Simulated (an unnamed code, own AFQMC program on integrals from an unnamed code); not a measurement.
# CH₂N (doublet): AFQMC on the coupled-cluster ladder at distance N1–C2 = 1.237 Å, cc-pVDZ, part 2 of 2

unnamed code, Gaussian basis, and an in-house AFQMC program on its integrals; all values are calculated; cc-pVDZ, frozen cores.

### 14 CCSDT(Q) on UHF

File in.yaml:

```yaml
crystal:
  periodic: [false, false, false]
  atoms:
    - {symbol: N, position_ang: [0.000000, 0.000000, 0.660040]}
    - {symbol: C, position_ang: [0.000000, 0.000000, -0.576764]}
    - {symbol: H, position_ang: [0.000000, -0.937350, -1.149693]}
    - {symbol: H, position_ang: [0.000000, 0.937349, -1.149693]}
basis:
  gaussian: {orbitals: cc-pVDZ}
magnetization: {spin_polarized: true, initial_magnetization: 1}
correlation: {method: ccsdt_q, electrons: outside_noble_gas}
```

Launch:

```
> dft run in.yaml --threads 1 --pin off --events-out ev --progress --plain --max-ram 1382MiB
```

The log of the run, shortened:

```text
Functional definition: HF
  name "HF"
  cite "Fock, Z. Phys. 61, 126 (1930) doi:10.1007/BF01340294"
  parent pbe
[...]
702 factors; integrals over basis functions are off by at most 2.0e-7 eV
[...]
mean field -2542.64036866 eV, -93.4403100846 hartree, gradient 2.3e-6 eV, S^2 0.932847; 0 other end points of the search recorded, 0 dependent functions left out
2 core orbitals not correlated: weight in the atoms' cores, before any rotation towards them, 1.000 or more for the frozen orbitals, at most 0.000 for the correlated occupied ones
reference -2542.64036866 eV, -93.4403100846 hartree; 6, 5 occupied and 30, 31 virtual orbitals, 702 factors
second order -6.71287729 eV of doubles, -0.00000000 eV of singles
cycle   1  -7.20813222 eV  change   -5.0e-1 eV  update   8.8e-2
[...]
cycle  19  -7.98744944 eV  change    6.2e-7 eV  update   2.3e-7
perturbative correction -0.02015280 eV, -0.0007406016 hartree
Total energy: -2550.64797089 eV, -93.7345840390 hartree
```

Run time: 10 s. Hardware: 1 thread of Intel Xeon Platinum 8488C (Sapphire Rapids), shared host; peak memory 0.28 GiB.

From the report: ⟨S²⟩ of the determinant 0.933 (pure doublet: 0.75); correlation -8.0076 eV; T1 0.045; largest double amplitude 0.15.

### 15 Phaseless AFQMC, CISD trial on UHF

It reads the integrals that the CCSD(T) run on this determinant wrote.

Launch:

```
> afqmc ham --method phaseless --trial cisd --walkers 60 --populations 1 --least-time 40 --time-step 0.005 --steps-per-block 50 --equilibration-blocks 28 --max-blocks 300 --target-error 0.0004 --factor-cut 1e-05 --start spin_pure --seed 8046 --release-times 0.24,0.51,0.99,1.62,2.4 --release-step 0.03 --release-every 4 --taylor-order 6
```

The log of the run:

```text
orbitals 36  electrons 6 5  factors 281 of 353
reference energy -93.44030927 Eh
CCSD correlation -0.28326564 Eh in 12 cycles, weight of the determinant in the CISD state 0.8553
energy of the start -93.711936 Eh
 block  time / (1/Eh)  mean weight  energy / Eh
     1     0.250  1.0018  -93.715783
     2     0.500  1.0008  -93.719174
     3     0.750  1.0000  -93.727449
     4     1.000  1.0025  -93.723798
     5     1.250  1.0009  -93.729101
     6     1.500  0.9992  -93.732093
     7     1.750  1.0004  -93.728560
     8     2.000  1.0002  -93.723057
     9     2.250  1.0019  -93.728310
    10     2.500  1.0009  -93.733693
    17     4.250  1.0013  -93.736006
    25     6.250  0.9989  -93.730288
    33     8.250  1.0015  -93.730543
    41    10.250  1.0024  -93.727940
    49    12.250  1.0012  -93.731239
    57    14.250  1.0014  -93.733480
    65    16.250  1.0006  -93.728557
    73    18.250  0.9991  -93.735887
    81    20.250  1.0000  -93.730637
    89    22.250  0.9985  -93.737411
    97    24.250  1.0001  -93.735953
   105    26.250  0.9993  -93.731602
   113    28.250  0.9995  -93.738078
   121    30.250  1.0027  -93.729546
   129    32.250  0.9996  -93.743816
   137    34.250  1.0006  -93.729084
   145    36.250  1.0018  -93.738630
   153    38.250  1.0000  -93.735396
   161    40.250  0.9978  -93.732944
   169    42.250  1.0010  -93.737331
   177    44.250  0.9992  -93.734316
   185    46.250  0.9991  -93.736207
   193    48.250  0.9989  -93.729916
   201    50.250  1.0026  -93.734552
   209    52.250  0.9998  -93.733992
   217    54.250  0.9998  -93.729976
   225    56.250  0.9987  -93.736114
   233    58.250  0.9992  -93.732755
   241    60.250  1.0031  -93.730740
   249    62.250  0.9998  -93.733730
   257    64.250  1.0003  -93.740927
   265    66.250  1.0000  -93.735904
   273    68.250  0.9999  -93.732868
   281    70.250  1.0006  -93.736689
   289    72.250  0.9999  -93.730313
   297    74.250  1.0008  -93.740693
   305    76.250  1.0007  -93.728044
   313    78.250  1.0022  -93.729078
   321    80.250  0.9979  -93.734790
blocks merged  error / Eh  count
     1  0.000343  300
     2  0.000419  150
     4  0.000475  75
     8  0.000476  37
    16  0.000491  18
    32  0.000485  9
released: time / (1/Eh)  energy / Eh  error  mean overlap
  0.24  -93.734186  0.000615  1.0091
  0.51  -93.733970  0.000541  1.0156
  0.99  -93.734891  0.000611  1.0048
  1.62  -93.734938  0.000579  0.9804
  2.40  -93.735237  0.000803  0.9698
energy -93.733654 +/- 0.000491 Eh
```

Energy -2550.6227 ± 0.0134 eV. Caveats: constraint bias not in the error.

### 16 Phaseless AFQMC, single-determinant trial on UHF

It reads the integrals that the CCSD(T) run on this determinant wrote.

Launch:

```
> afqmc ham --method phaseless --trial hf --walkers 120 --populations 1 --least-time 40 --time-step 0.005 --steps-per-block 20 --equilibration-blocks 112 --max-blocks 600 --target-error 0.0012000000000000001 --factor-cut 1e-05 --start spin_pure --seed 4234 --taylor-order 6
```

The log of the run:

```text
orbitals 36  electrons 6 5  factors 281 of 353
reference energy -93.44030927 Eh
CCSD correlation -0.28326564 Eh in 12 cycles, weight of the determinant in the CISD state 0.8553
energy of the start -93.447152 Eh
 block  time / (1/Eh)  mean weight  energy / Eh
     1     0.100  1.0022  -93.522964
     2     0.200  1.0021  -93.587558
     3     0.300  1.0019  -93.617628
     4     0.400  1.0040  -93.651724
     5     0.500  0.9998  -93.651718
     6     0.600  1.0030  -93.667855
     7     0.700  1.0005  -93.687410
     8     0.800  1.0009  -93.687324
     9     0.900  1.0020  -93.698257
    10     1.000  0.9995  -93.738576
    18     1.800  1.0003  -93.739565
    35     3.500  1.0015  -93.726031
    52     5.200  1.0011  -93.768259
    69     6.900  0.9962  -93.710073
    86     8.600  1.0006  -93.723407
   103    10.300  0.9993  -93.737228
   120    12.000  0.9979  -93.731956
   137    13.700  1.0024  -93.752155
   154    15.400  1.0003  -93.717008
   171    17.100  0.9996  -93.706077
   188    18.800  1.0001  -93.740608
   205    20.500  1.0027  -93.717625
   222    22.200  1.0000  -93.713259
   239    23.900  0.9991  -93.728083
   256    25.600  1.0031  -93.712766
   273    27.300  0.9997  -93.721019
   290    29.000  0.9992  -93.759670
   307    30.700  1.0010  -93.731579
   324    32.400  0.9992  -93.725065
   341    34.100  0.9991  -93.753434
   358    35.800  1.0011  -93.723694
   375    37.500  1.0009  -93.686699
   392    39.200  1.0003  -93.768562
   409    40.900  1.0014  -93.765701
   426    42.600  1.0018  -93.738934
   443    44.300  1.0018  -93.750254
   460    46.000  0.9981  -93.738965
   477    47.700  0.9989  -93.724182
   494    49.400  1.0009  -93.760208
   511    51.100  1.0015  -93.732292
   528    52.800  1.0005  -93.756190
   545    54.500  1.0006  -93.707111
   562    56.200  0.9997  -93.728880
   579    57.900  1.0029  -93.709434
   596    59.600  0.9996  -93.733804
   613    61.300  1.0035  -93.720319
   630    63.000  0.9996  -93.720907
   647    64.700  0.9996  -93.747948
   664    66.400  1.0013  -93.713393
   681    68.100  1.0012  -93.728581
   698    69.800  0.9999  -93.730281
blocks merged  error / Eh  count
     1  0.000879  600
     2  0.001160  300
     4  0.001494  150
     8  0.001752  75
    16  0.002169  37
    32  0.002296  18
    64  0.002651  9
energy -93.731389 +/- 0.002296 Eh
```

Energy -2550.5610 ± 0.0625 eV. Caveats: constraint bias not in the error; error above the target.

### 17 Free-projection AFQMC, CISD trial on UHF

It reads the integrals that the CCSD(T) run on this determinant wrote.

Launch:

```
> afqmc ham --method free --trial cisd --walkers 60 --time-step 0.03 --max-blocks 80 --target-error 0.0004 --factor-cut 1e-05 --seed 6129 --times 0,0.21,0.42,0.81,1.2,1.8,2.4,3 --taylor-order 8
```

The log of the run:

```text
orbitals 36  electrons 6 5  factors 281 of 353
reference energy -93.44030927 Eh
CCSD correlation -0.28326564 Eh in 12 cycles, weight of the determinant in the CISD state 0.8553
repeat  energy at the last time / Eh  error
    10  -93.731802  0.001982
    20  -93.732985  0.001495
    30  -93.734486  0.001575
    40  -93.735441  0.001316
    50  -93.736828  0.001282
    60  -93.736027  0.001105
    70  -93.735585  0.000990
    80  -93.735691  0.000894
time / (1/Eh)  energy / Eh  error  mean overlap
  0.00  -93.723487  0.000249  1.1683
  0.21  -93.729644  0.000320  1.1530
  0.42  -93.731839  0.000324  1.1558
  0.81  -93.733554  0.000372  1.1639
  1.20  -93.734344  0.000488  1.1627
  1.80  -93.734261  0.000575  1.1843
  2.40  -93.734892  0.000637  1.1813
  3.00  -93.735691  0.000894  1.1480
energy -93.735691 +/- 0.000894 Eh
```

Energy -2550.6781 ± 0.0243 eV. Caveats: remainder of the start not in the error; start is not spin pure; error above the target.

### 18 AFQMC on the ladder

On the ROHF determinant, counted from CCSDT(Q) (a yardstick, not exact):

| level | energy (eV) | from CCSDT(Q) (kcal/mol) | statistical error (kcal/mol) |
| --- | --- | --- | --- |
| HF | -2542.3762 | +190.73 |  |
| MP2 | -2549.5933 | +24.30 |  |
| CCSD | -2550.3474 | +6.91 |  |
| CCSD(T) | -2550.6058 | +0.95 |  |
| CCSDT(Q) | -2550.6469 | 0.00 |  |
| Phaseless AFQMC, CISD trial, step 0.005, 60 walkers | -2550.6076 | +0.91 | 0.31 |
| Phaseless AFQMC, single-determinant trial, step 0.005, 120 walkers | -2550.5262 | +2.78 | 2.03 |
| Free-projection AFQMC, CISD trial, step 0.03, 60 walkers | -2550.6796 | -0.75 | 0.60 |

On the UHF determinant, counted from CCSDT(Q) (a yardstick, not exact):

```csv
level,energy (eV),from CCSDT(Q) (kcal/mol),statistical error (kcal/mol)
HF,-2542.6403,+184.66,
MP2,-2549.3532,+29.86,
CCSD,-2550.3484,+6.91,
CCSD(T),-2550.5959,+1.20,
CCSDT(Q),-2550.6480,0.00,
"Phaseless AFQMC, CISD trial, step 0.005, 60 walkers",-2550.6227,+0.58,0.31
"Phaseless AFQMC, single-determinant trial, step 0.005, 120 walkers",-2550.5610,+2.00,1.44
"Free-projection AFQMC, CISD trial, step 0.03, 60 walkers",-2550.6781,-0.69,0.56
```

The functionals' totals stand on their own zeros and serve differences with other points: PBE -2554.211 eV; r2SCAN -2556.016 eV; PBE0 -2554.408 eV; B3LYP -2557.514 eV; wB97M-V -2556.324 eV; B2PLYP -2554.825 eV.

### 19 What came out

The summary covers parts 1 to 2.

| quantity | value |
| --- | --- |
| CCSD(T) on ROHF from CCSDT(Q) | +0.95 kcal/mol |
| Phaseless AFQMC, CISD trial on ROHF from CCSDT(Q) | +0.91 ± 0.31 kcal/mol |
| Phaseless AFQMC, single-determinant trial on ROHF from CCSDT(Q) | +2.78 ± 2.03 kcal/mol |
| Free-projection AFQMC, CISD trial on ROHF from CCSDT(Q) | -0.75 ± 0.60 kcal/mol |
| CCSD(T) on UHF from CCSDT(Q) | +1.20 kcal/mol |
| Phaseless AFQMC, CISD trial on UHF from CCSDT(Q) | +0.58 ± 0.31 kcal/mol |
| Phaseless AFQMC, single-determinant trial on UHF from CCSDT(Q) | +2.00 ± 1.44 kcal/mol |
| Free-projection AFQMC, CISD trial on UHF from CCSDT(Q) | -0.69 ± 0.56 kcal/mol |

What this shows: On ROHF the phaseless walk with the CISD trial lies +0.91 kcal/mol from CCSDT(Q), within three error bars. Free projection has no constraint; at the last time it gives -0.75 ± 0.60 kcal/mol. On UHF the phaseless walk with the CISD trial lies +0.58 kcal/mol from CCSDT(Q), within three error bars. Free projection has no constraint; at the last time it gives -0.69 ± 0.56 kcal/mol, and from a start that isn't spin pure other spins can mix in. Error bars are statistical and leave out the constraint, the time step and what remains of the start.
